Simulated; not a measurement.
## ZnTe, first-principles data

ZnTe:
```
CELL_PARAMETERS angstrom
      0.00000     3.05676     3.05676
      3.05676     0.00000     3.05676
      3.05676     3.05676     0.00000
ATOMIC_POSITIONS crystal
  Te 0.75000 0.75000 0.75000
  Zn 0.00000 0.00000 0.00000
```

Space group F-43m (No. 216), zinc blende; conventional cell a = 6.114 Å, b = 6.114 Å, c = 6.114 Å, α = 90.00°, β = 90.00°, γ = 90.00°.

Method: r²SCAN in a plane-wave PAW code. Geometry: relaxed at this level of theory. Other levels are named where they apply.

### Cell and energy

```json
{
  "volume_per_atom": "28.56 Å³",
  "density": "5.61 g/cm³",
  "Formation energy from the elements (no fitted shifts)": "-55 kJ/mol of atoms"
}
```

### Electronic structure

```json
{
  "band_gap": "1.79 eV (direct)",
  "valence_band_maximum": "at Γ",
  "conduction_band_minimum": "at Γ",
  "electron_effective_mass": "0.11 mₑ (isotropic)",
  "Electron effective mass with spin–orbit coupling": "0.11 mₑ (isotropic)",
  "Hole effective mass, band 1 of 3 at the edge": "0.45 along [100], 2.7 along [110], 1.0 along [111] (mₑ)",
  "Hole effective mass, band 2 of 3 at the edge": "0.45 along [100], 0.45 along [110], 1.0 along [111] (mₑ)",
  "Hole effective mass, band 3 of 3 at the edge": "0.11 along [100], 0.092 along [110], 0.088 along [111] (mₑ)",
  "HSE06 gap on the r²SCAN cell": "2.24 eV",
  "Gap with spin–orbit coupling": "1.52 eV"
}
```

### Mechanics

```json
{
  "Bulk modulus (Birch–Murnaghan fit)": "49.7 GPa",
  "Pressure derivative B′": "4.5",
  "Elastic constants (relaxed ions, GPa)": "C11 = 71.7, C12 = 38.9, C44 = 33.7",
  "mechanical_stability": "stable (all eigenvalues of C positive)",
  "hill_bulk_and_shear_moduli": "49.8 and 25.2 GPa",
  "Young's modulus": "64.8 GPa",
  "Poisson's ratio": "0.28",
  "debye_temperature_from_the_elastic_constants": "230 K",
  "Piezoelectric stress constants (proper, relaxed ions, C/m²)": "e14 = e25 = e36 = 0.10"
}
```

### Phonons

```json
{
 "Highest zone-centre frequency (without LO–TO term)": "176 cm⁻¹",
 "zone_centre_stability": "no imaginary mode at Γ"
}
```

### Charges

```json
{
  "bader_charges": "Te -0.60, Zn +0.60 e"
}
```

Measured values beside these (the calculation is for a static lattice, so differences also hold thermal and zero-point effects unless the basis says static lattice):

| quantity | measured | r²SCAN | basis and source |
|---|---|---|---|
| gap (eV) | 2.43 | 1.79 (1.52 with spin–orbit coupling); HSE06 2.24 | direct; static lattice; as given in Anna Miglio, Véronique Brousseau-Couture, Emile Godbout et al., npj Computational Materials (2020), arXiv:2011.12765 |
| a (Å) | 6.104 | 6.114 | room temperature; as given in Martin Albrecht, Beate Paulus, Hermann Stoll, Physical review. B, Condensed matter (1997), arXiv:cond-mat/9706128 |
| B₀ (GPa) | 51.0 | 49.7 | room temperature; as given in Determination of phase transition pressures of ZnTe under quasihydrostatic conditions, doi 10.1007/BF00998350 (1994) |
| K_Hill (GPa) | 51.0 | 49.8 | temperature not stated; as given in Cormac Toher, Corey Oses, Jose J. Plata et al., Physical Review Materials (2017), arXiv:1611.05714 |
| G_Hill (GPa) | 23.4 | 25.2 | temperature not stated; as given in Cormac Toher, Corey Oses, Jose J. Plata et al., Physical Review Materials (2017), arXiv:1611.05714 |
| C11 (GPa) | 71.1 | 71.7 | temperature not stated; as given in arXiv:1811.08464 |
| C12 (GPa) | 40.7 | 38.9 | temperature not stated; as given in arXiv:1811.08464 |
| C44 (GPa) | 31.3 | 33.7 | temperature not stated; as given in arXiv:1811.08464 |
| ΔH_f (eV/atom) | -0.61 | -0.57 | room temperature; 298 K; as given in Yubo Zhang, Daniil A. Kitchaev, Julia Yang et al., npj Computational Materials (2018), doi:10.1038/s41524-018-0065-z |

Symmetry was held in the r²SCAN relaxation. Signs of piezoelectric constants follow the polarity of the cell as given. The references are the lowest solids computed at this level, not always the standard phases. Spin–orbit coupling is left out wherever it is not named.

Potentials: the later of the program's two PAW sets.
